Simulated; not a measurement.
# SiH+ (triplet): PBE0, B3LYP, r2SCAN0 over a scan of the distance Si1–H2, cc-pVQZ

Aim: run SiH+ (triplet) with these functionals over a scan of the distance Si1–H2, and hold them against the top wave-function level at the same points.

The runs use an electronic-structure code, Gaussian basis; cc-pVQZ, all electrons in the functionals.

To be run: PBE0, B3LYP, r2SCAN0, at 1.267 Å; 1.418 Å; 1.547 Å; 1.696 Å; 1.869 Å; 2.108 Å; 2.435 Å; 2.849 Å; 3.364 Å; 4.237 Å; 5.347 Å.

17 further runs of the same task are left out: 2 for a known fault of the program, 12 that didn't finish, 3 set aside as unsound or not needed.

### 1 The system

The geometry derives from a PBE0/def2-TZVP stationary point (not a proven minimum). One bond is set to the value named and the two fragments are kept rigid.

2 atoms, charge 1, spin multiplicity 3.

Atoms are counted from 1 here; the program's logs count them from 0.

Bond lengths: Si1–H2 1.547 Å.

No dispersion term is added. B3LYP takes the VWN-RPA correlation.

The geometry shown and the zero of energy belong to the point 1.547 Å. The yardstick, FCI, and other wave-function levels (R restricted, U unrestricted, valence and pair active spaces) come from earlier runs.

### 2 PBE0, 1.267 Å

in.yaml reads:

```yaml
crystal:
  periodic: [false, false, false]
  atoms:
    - {symbol: Si, position_ang: [0.000000, 0.000000, 0.000000]}
    - {symbol: H, position_ang: [0.000000, 0.000000, 1.267000]}
basis:
  gaussian: {orbitals: cc-pVQZ}
total_charge: 1
magnetization: {spin_polarized: true, initial_magnetization: 2}
hamiltonian: {xc: {name: PBE0}}
output: {forces: true, orbitals: {seedname: orbitals}}
```

Command:

```
> dft run in.yaml --threads 1 --pin off --events-out ev --progress --plain --max-ram 2393MiB
```

Output, cut to the lines that bear on the results:

```text
Functional definition: PBE0
  name "PBE0"
  cite "Adamo & Barone, J. Chem. Phys. 110, 6158 (1999) doi:10.1063/1.478522"
  cite "Perdew, Burke & Ernzerhof, Phys. Rev. Lett. 77, 3865 (1996) doi:10.1103/PhysRevLett.77.3865"
  parent pbe
[...]
387 factors; their error is unknown
[...]
mean field -7877.00690617 eV, -289.4746645748 hartree, gradient 9.9e-6 eV, S^2 2.002369; 0 other end points of the search recorded, 0 dependent functions left out
[...]
reference -7877.00693624 eV, -289.4746656797 hartree; 8, 6 occupied and 81, 83 virtual orbitals, 387 factors
Total energy: -7877.00693624 eV, -289.4746656797 hartree
Atom 0 at     0.000000     0.000000     0.000000 Å, force     0.000000     0.000000    -6.833040 eV/Å
Atom 1 at     0.000000     0.000000     1.267000 Å, force    -0.000000    -0.000000     6.833040 eV/Å
Dipole moment:     0.000000    -0.000000    -0.031831 e Å
```

Run time: 1.2 s. Hardware: 1 thread of Intel Xeon Platinum 8259CL at 2.50GHz, shared host.

From the report: ⟨S²⟩ of the determinant 2.002 (pure triplet: 2.00).

### 3 PBE0, 1.418 Å

in.yaml reads:

```yaml
crystal:
  periodic: [false, false, false]
  atoms:
    - {symbol: Si, position_ang: [0.000000, 0.000000, 0.000000]}
    - {symbol: H, position_ang: [0.000000, 0.000000, 1.418000]}
basis:
  gaussian: {orbitals: cc-pVQZ}
total_charge: 1
magnetization: {spin_polarized: true, initial_magnetization: 2}
hamiltonian: {xc: {name: PBE0}}
output: {orbitals: {seedname: orbitals}}
```

Same command.

Output, cut to the lines that bear on the results:

```text
Functional definition: PBE0
  name "PBE0"
  cite "Adamo & Barone, J. Chem. Phys. 110, 6158 (1999) doi:10.1063/1.478522"
  cite "Perdew, Burke & Ernzerhof, Phys. Rev. Lett. 77, 3865 (1996) doi:10.1103/PhysRevLett.77.3865"
  parent pbe
[...]
387 factors; their error is unknown
[...]
mean field -7877.63542636 eV, -289.4977622655 hartree, gradient 1.3e-5 eV, S^2 2.003979; 0 other end points of the search recorded, 0 dependent functions left out
reference -7877.63545630 eV, -289.4977633660 hartree; 8, 6 occupied and 81, 83 virtual orbitals, 387 factors
Total energy: -7877.63545630 eV, -289.4977633660 hartree
```

Wall time 1.1 s (1 thread of Intel Xeon Platinum 8259CL at 2.50GHz, shared host).

From the report: ⟨S²⟩ of the determinant 2.004 (pure triplet: 2.00).

### 4 PBE0, 1.547 Å

in.yaml reads:

```yaml
crystal:
  periodic: [false, false, false]
  atoms:
    - {symbol: Si, position_ang: [0.000000, 0.000000, 0.000000]}
    - {symbol: H, position_ang: [0.000000, 0.000000, 1.547200]}
basis:
  gaussian: {orbitals: cc-pVQZ}
total_charge: 1
magnetization: {spin_polarized: true, initial_magnetization: 2}
hamiltonian: {xc: {name: PBE0}}
output: {forces: true, orbitals: {seedname: orbitals}}
```

Same command.

Output, cut to the lines that bear on the results:

```text
Functional definition: PBE0
  name "PBE0"
  cite "Adamo & Barone, J. Chem. Phys. 110, 6158 (1999) doi:10.1063/1.478522"
  cite "Perdew, Burke & Ernzerhof, Phys. Rev. Lett. 77, 3865 (1996) doi:10.1103/PhysRevLett.77.3865"
  parent pbe
[...]
387 factors; their error is unknown
[...]
mean field -7877.75179461 eV, -289.5020387198 hartree, gradient 1.6e-5 eV, S^2 2.006523; 0 other end points of the search recorded, 0 dependent functions left out
[...]
reference -7877.75182442 eV, -289.5020398155 hartree; 8, 6 occupied and 81, 83 virtual orbitals, 387 factors
Total energy: -7877.75182442 eV, -289.5020398155 hartree
Atom 0 at     0.000000     0.000000     0.000000 Å, force     0.000000     0.000000     0.003993 eV/Å
Atom 1 at     0.000000     0.000000     1.547200 Å, force    -0.000000    -0.000000    -0.003993 eV/Å
Dipole moment:     0.000000     0.000000     0.047529 e Å
```

It took 1.3 s on 1 thread of Intel Xeon Platinum 8259CL at 2.50GHz, shared host.

From the report: ⟨S²⟩ of the determinant 2.007 (pure triplet: 2.00).

### 5 PBE0, 1.696 Å

in.yaml reads:

```yaml
crystal:
  periodic: [false, false, false]
  atoms:
    - {symbol: Si, position_ang: [0.000000, 0.000000, 0.000000]}
    - {symbol: H, position_ang: [0.000000, 0.000000, 1.696000]}
basis:
  gaussian: {orbitals: cc-pVQZ}
total_charge: 1
magnetization: {spin_polarized: true, initial_magnetization: 2}
hamiltonian: {xc: {name: PBE0}}
output: {orbitals: {seedname: orbitals}}
```

Same command.

Output, cut to the lines that bear on the results:

```text
Functional definition: PBE0
  name "PBE0"
  cite "Adamo & Barone, J. Chem. Phys. 110, 6158 (1999) doi:10.1063/1.478522"
  cite "Perdew, Burke & Ernzerhof, Phys. Rev. Lett. 77, 3865 (1996) doi:10.1103/PhysRevLett.77.3865"
  parent pbe
[...]
387 factors; their error is unknown
[...]
mean field -7877.66378388 eV, -289.4988043853 hartree, gradient 2.6e-5 eV, S^2 2.010808; 0 other end points of the search recorded, 0 dependent functions left out
reference -7877.66381364 eV, -289.4988054791 hartree; 8, 6 occupied and 81, 83 virtual orbitals, 387 factors
Total energy: -7877.66381364 eV, -289.4988054791 hartree
```

It took 0.99 s on 1 thread of Intel Xeon Platinum 8259CL at 2.50GHz, shared host.

From the report: ⟨S²⟩ of the determinant 2.011 (pure triplet: 2.00).

From 1.547 Å: +8.5 kJ/mol.

### 6 PBE0, 1.869 Å

in.yaml reads:

```yaml
crystal:
  periodic: [false, false, false]
  atoms:
    - {symbol: Si, position_ang: [0.000000, 0.000000, 0.000000]}
    - {symbol: H, position_ang: [0.000000, 0.000000, 1.869000]}
basis:
  gaussian: {orbitals: cc-pVQZ}
total_charge: 1
magnetization: {spin_polarized: true, initial_magnetization: 2}
hamiltonian: {xc: {name: PBE0}}
output: {forces: true, orbitals: {seedname: orbitals}}
```

Same command.

Output, cut to the lines that bear on the results:

```text
Functional definition: PBE0
  name "PBE0"
  cite "Adamo & Barone, J. Chem. Phys. 110, 6158 (1999) doi:10.1063/1.478522"
  cite "Perdew, Burke & Ernzerhof, Phys. Rev. Lett. 77, 3865 (1996) doi:10.1103/PhysRevLett.77.3865"
  parent pbe
[...]
387 factors; their error is unknown
[...]
mean field -7877.46694723 eV, -289.4915707718 hartree, gradient 2.2e-5 eV, S^2 2.015182; 0 other end points of the search recorded, 0 dependent functions left out
[...]
reference -7877.46697712 eV, -289.4915718701 hartree; 8, 6 occupied and 81, 83 virtual orbitals, 387 factors
Total energy: -7877.46697712 eV, -289.4915718701 hartree
Atom 0 at     0.000000     0.000000     0.000000 Å, force     0.000000     0.000000     1.168577 eV/Å
Atom 1 at     0.000000     0.000000     1.869000 Å, force     0.000000     0.000000    -1.168577 eV/Å
Dipole moment:    -0.000000     0.000000     0.164499 e Å
```

Run time: 1.4 s. Hardware: 1 thread of Intel Xeon Platinum 8259CL at 2.50GHz, shared host.

From the report: ⟨S²⟩ of the determinant 2.015 (pure triplet: 2.00).

From 1.547 Å: +27.5 kJ/mol.

### 7 PBE0, 2.108 Å

Changes to in.yaml since step 6:

```diff
@@ -4,3 +4,3 @@
     - {symbol: Si, position_ang: [0.000000, 0.000000, 0.000000]}
-    - {symbol: H, position_ang: [0.000000, 0.000000, 1.869000]}
+    - {symbol: H, position_ang: [0.000000, 0.000000, 2.108000]}
 basis:
```

Same command.

Output, cut to the lines that bear on the results:

```text
Functional definition: PBE0
  name "PBE0"
  cite "Adamo & Barone, J. Chem. Phys. 110, 6158 (1999) doi:10.1063/1.478522"
  cite "Perdew, Burke & Ernzerhof, Phys. Rev. Lett. 77, 3865 (1996) doi:10.1103/PhysRevLett.77.3865"
  parent pbe
[...]
387 factors; their error is unknown
[...]
mean field -7877.21942611 eV, -289.4824745383 hartree, gradient 5.0e-6 eV, S^2 2.014567; 0 other end points of the search recorded, 0 dependent functions left out
[...]
reference -7877.21945654 eV, -289.4824756567 hartree; 8, 6 occupied and 81, 83 virtual orbitals, 387 factors
Total energy: -7877.21945654 eV, -289.4824756567 hartree
Atom 0 at     0.000000     0.000000     0.000000 Å, force     0.000000     0.000000     0.879173 eV/Å
Atom 1 at     0.000000     0.000000     2.108000 Å, force    -0.000000    -0.000000    -0.879173 eV/Å
Dipole moment:     0.000000    -0.000000     0.214850 e Å
```

It took 1.3 s on 1 thread of Intel Xeon Platinum 8259CL at 2.50GHz, shared host.

From the report: ⟨S²⟩ of the determinant 2.015 (pure triplet: 2.00).

From 1.547 Å: +51.4 kJ/mol.

### 8 PBE0, 2.435 Å

Changes to in.yaml since step 7:

```diff
@@ -4,3 +4,3 @@
     - {symbol: Si, position_ang: [0.000000, 0.000000, 0.000000]}
-    - {symbol: H, position_ang: [0.000000, 0.000000, 2.108000]}
+    - {symbol: H, position_ang: [0.000000, 0.000000, 2.435000]}
 basis:
```

The command is unchanged.

Output, cut to the lines that bear on the results:

```text
Functional definition: PBE0
  name "PBE0"
  cite "Adamo & Barone, J. Chem. Phys. 110, 6158 (1999) doi:10.1063/1.478522"
  cite "Perdew, Burke & Ernzerhof, Phys. Rev. Lett. 77, 3865 (1996) doi:10.1103/PhysRevLett.77.3865"
  parent pbe
[...]
387 factors; their error is unknown
[...]
mean field -7876.98693298 eV, -289.4739305735 hartree, gradient 1.4e-5 eV, S^2 2.009012; 1 other end points of the search recorded, 0 dependent functions left out
[...]
reference -7876.98696459 eV, -289.4739317352 hartree; 8, 6 occupied and 81, 83 virtual orbitals, 387 factors
Total energy: -7876.98696459 eV, -289.4739317352 hartree
Atom 0 at     0.000000     0.000000     0.000000 Å, force    -0.000000     0.000000     0.581530 eV/Å
Atom 1 at     0.000000     0.000000     2.435000 Å, force     0.000000    -0.000000    -0.581530 eV/Å
Dipole moment:     0.000000     0.000000     0.206133 e Å
```

Run time: 1.4 s. Hardware: 1 thread of Intel Xeon Platinum 8259CL at 2.50GHz, shared host.

From the report: ⟨S²⟩ of the determinant 2.009 (pure triplet: 2.00).

From 1.547 Å: +73.8 kJ/mol.

### 9 PBE0, 2.849 Å

Changes to in.yaml since step 8:

```diff
@@ -4,3 +4,3 @@
     - {symbol: Si, position_ang: [0.000000, 0.000000, 0.000000]}
-    - {symbol: H, position_ang: [0.000000, 0.000000, 2.435000]}
+    - {symbol: H, position_ang: [0.000000, 0.000000, 2.849000]}
 basis:
```

Same command.

Output, cut to the lines that bear on the results:

```text
Functional definition: PBE0
  name "PBE0"
  cite "Adamo & Barone, J. Chem. Phys. 110, 6158 (1999) doi:10.1063/1.478522"
  cite "Perdew, Burke & Ernzerhof, Phys. Rev. Lett. 77, 3865 (1996) doi:10.1103/PhysRevLett.77.3865"
  parent pbe
[...]
387 factors; their error is unknown
[...]
mean field -7876.78923262 eV, -289.4666652193 hartree, gradient 2.0e-5 eV, S^2 2.006178; 1 other end points of the search recorded, 0 dependent functions left out
[...]
reference -7876.78926514 eV, -289.4666664144 hartree; 8, 6 occupied and 81, 83 virtual orbitals, 387 factors
Total energy: -7876.78926514 eV, -289.4666664144 hartree
Atom 0 at     0.000000     0.000000     0.000000 Å, force     0.000000     0.000000     0.386560 eV/Å
Atom 1 at     0.000000     0.000000     2.849000 Å, force    -0.000000     0.000000    -0.386560 eV/Å
Dipole moment:    -0.000000     0.000000     0.131839 e Å
```

Run time: 1.7 s. Hardware: 1 thread of Intel Xeon Platinum 8259CL at 2.50GHz, shared host.

From the report: ⟨S²⟩ of the determinant 2.006 (pure triplet: 2.00).

From 1.547 Å: +92.9 kJ/mol.

### 10 PBE0, 3.364 Å

in.yaml reads:

```yaml
crystal:
  periodic: [false, false, false]
  atoms:
    - {symbol: Si, position_ang: [0.000000, 0.000000, 0.000000]}
    - {symbol: H, position_ang: [0.000000, 0.000000, 3.364000]}
basis:
  gaussian: {orbitals: cc-pVQZ}
total_charge: 1
magnetization: {spin_polarized: true, initial_magnetization: 2}
hamiltonian: {xc: {name: PBE0}}
output: {orbitals: {seedname: orbitals}}
```

Launched as before.

Output, cut to the lines that bear on the results:

```text
Functional definition: PBE0
  name "PBE0"
  cite "Adamo & Barone, J. Chem. Phys. 110, 6158 (1999) doi:10.1063/1.478522"
  cite "Perdew, Burke & Ernzerhof, Phys. Rev. Lett. 77, 3865 (1996) doi:10.1103/PhysRevLett.77.3865"
  parent pbe
[...]
387 factors; their error is unknown
[...]
mean field -7876.63816773 eV, -289.4611136870 hartree, gradient 9.1e-6 eV, S^2 2.005778; 1 other end points of the search recorded, 0 dependent functions left out
reference -7876.63820048 eV, -289.4611148905 hartree; 8, 6 occupied and 81, 83 virtual orbitals, 387 factors
Total energy: -7876.63820048 eV, -289.4611148905 hartree
```

Run time: 2.3 s. Hardware: 1 thread of Intel Xeon Platinum 8259CL at 2.50GHz, shared host.

From the report: ⟨S²⟩ of the determinant 2.006 (pure triplet: 2.00).

From 1.547 Å: +107.4 kJ/mol.

### 11 PBE0, 4.237 Å

in.yaml reads:

```yaml
crystal:
  periodic: [false, false, false]
  atoms:
    - {symbol: Si, position_ang: [0.000000, 0.000000, 0.000000]}
    - {symbol: H, position_ang: [0.000000, 0.000000, 4.237000]}
basis:
  gaussian: {orbitals: cc-pVQZ}
total_charge: 1
magnetization: {spin_polarized: true, initial_magnetization: 2}
hamiltonian: {xc: {name: PBE0}}
output: {forces: true, orbitals: {seedname: orbitals}}
```

The command is unchanged.

Output, cut to the lines that bear on the results:

```text
Functional definition: PBE0
  name "PBE0"
  cite "Adamo & Barone, J. Chem. Phys. 110, 6158 (1999) doi:10.1063/1.478522"
  cite "Perdew, Burke & Ernzerhof, Phys. Rev. Lett. 77, 3865 (1996) doi:10.1103/PhysRevLett.77.3865"
  parent pbe
[...]
387 factors; their error is unknown
[...]
mean field -7876.53207022 eV, -289.4572146755 hartree, gradient 6.8e-6 eV, S^2 2.005946; 1 other end points of the search recorded, 0 dependent functions left out
[...]
reference -7876.53210496 eV, -289.4572159521 hartree; 8, 6 occupied and 81, 83 virtual orbitals, 387 factors
Total energy: -7876.53210496 eV, -289.4572159521 hartree
Atom 0 at     0.000000     0.000000     0.000000 Å, force     0.000000    -0.000000     0.060228 eV/Å
Atom 1 at     0.000000     0.000000     4.237000 Å, force     0.000000    -0.000000    -0.060228 eV/Å
Dipole moment:     0.000000    -0.000000    -0.163080 e Å
```

It took 2.3 s on 1 thread of Intel Xeon Platinum 8259CL at 2.50GHz, shared host.

From the report: ⟨S²⟩ of the determinant 2.006 (pure triplet: 2.00).

From 1.547 Å: +117.7 kJ/mol.

Orbitals, density, ELF and potential are computed afterwards from the orbital file.

Frontier orbitals at PBE0/cc-pVQZ (alpha spin), with the share of their density that lies nearest to each atom:

```
orbital  energy (eV)    lies on
 HOMO-1       -13.22  Si1 100 %
   HOMO       -12.79    H2 98 %
   LUMO       -10.67   Si1 96 %
```

ELF in a plane through or near 2 of the atoms.

Ten even steps from '0' (0.00) to '9' (1.00):
```
0000000000000000000000000000
0000000000000000000000000000
0000000000000000000000000000
0000001110000000012442000000
0000011221100000135775200000
0000134554210000489999740000
0000355445420000799999981000
0001453004541000999999993000
0002541551551001999999995000
0002531781451001999999996100
0002531781451001999999996100
0002541661551001999999995000
0001453113541000999999993000
0000355445420000799999981000
0000134554210000489999730000
0000011221000000025775200000
0000001110000000013442000000
0000000000000000000000000000
0000000000000000000000000000
0000000000000000000000000000
```
The map spans 9.4 Å across and 5.2 Å up, centred on the molecule. Atoms in the plane (x, y in Å): Si1 (-2.1, 0.0), H2 (2.1, 0.0).

On the surface of density 0.002 e/bohr³ the electrostatic potential runs from 3.34 to 9.32 V.

The spin density lies nearest to Si1 52 %; H2 48 %.

(Part 1 of 3 ends here.)
